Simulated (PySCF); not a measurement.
C5H12O: calculation against experiment

**What was measured.**

From Abu-samha, Wang, Carroll, Saethre, Boerve, Phys. Chem. Chem. Phys. 2026 (oxygen 1s photoelectron spectroscopy of gaseous alcohols), for the gas: O 1s binding energy of O6 538.539 eV; C 1s binding energy of C5 292.009 eV.

The runs below try to reproduce these values; the comparison stands at the end.

C5H12O.
Atom-mapped SMILES: `[CH3:1][CH2:2][CH2:3][CH2:4][CH2:5][OH:6]` (hydrogens: H7, H8, H9 on C1; H10, H11 on C2; H12, H13 on C3; H14, H15 on C4; H16, H17 on C5; H18 on O6)

Geometry (PBE0-D3(BJ)/def2-SVP, Å), atoms numbered from 1 in this order:
```xyz
18
C5H12O angstrom
C      2.7436    0.2034    0.4372
C      1.4183    0.6394   -0.1670
C      0.2535   -0.2633    0.2154
C     -1.0754    0.1604   -0.3901
C     -2.2392   -0.7333    0.0041
O     -3.4454   -0.3752   -0.6139
H      3.0141   -0.8150    0.1146
H      2.6982    0.1976    1.5383
H      3.5650    0.8742    0.1429
H      1.1903    1.6744    0.1439
H      1.5034    0.6711   -1.2676
H      0.1643   -0.2944    1.3170
H      0.4811   -1.3003   -0.0929
H     -1.0087    0.1749   -1.4917
H     -1.3030    1.2001   -0.0855
H     -2.0293   -1.7708   -0.3055
H     -2.3330   -0.7537    1.1104
H     -3.6540    0.5274   -0.3519
```

The PySCF runs (gas phase, on this PBE0-D3(BJ)/def2-SVP geometry; non-relativistic but for the core-level run):

```tsv
level	job	basis functions	wall time
delta-SCF UKS SCAN, pcX-2 on the ionised atom, pcseg-1 elsewhere, spin-free X2C	ΔSCF core ionisation, 6 holes	175	2.6 min
```

Hardware: Arm Neoverse N1, one thread, on a shared host.

Results beside the measurements:

**Core binding energies.** Delta-SCF UKS SCAN, pcX-2 on the ionised atom, pcseg-1 elsewhere, spin-free X2C (PySCF).

| level and atom | computed (eV) | measured (eV) | computed − measured (eV) |
| --- | --- | --- | --- |
| O 1s, O6 | 538.66 | 538.539 | +0.12 |
| C 1s, C5 | 292.01 | 292.009 | 0.00 |

Sources, in the order of the opening: Abu-samha, Wang, Carroll, Saethre, Boerve, Phys. Chem. Chem. Phys. 2026 (oxygen 1s photoelectron spectroscopy of gaseous alcohols). Against the first value of each row the mean signed difference is +0.06 eV and the largest in size +0.12 eV. The computed values are vertical, without vibrational structure; measured positions hang on the energy calibration. 

The geometry is computed, not the measured one. Where a level misses, the cause wasn't examined.
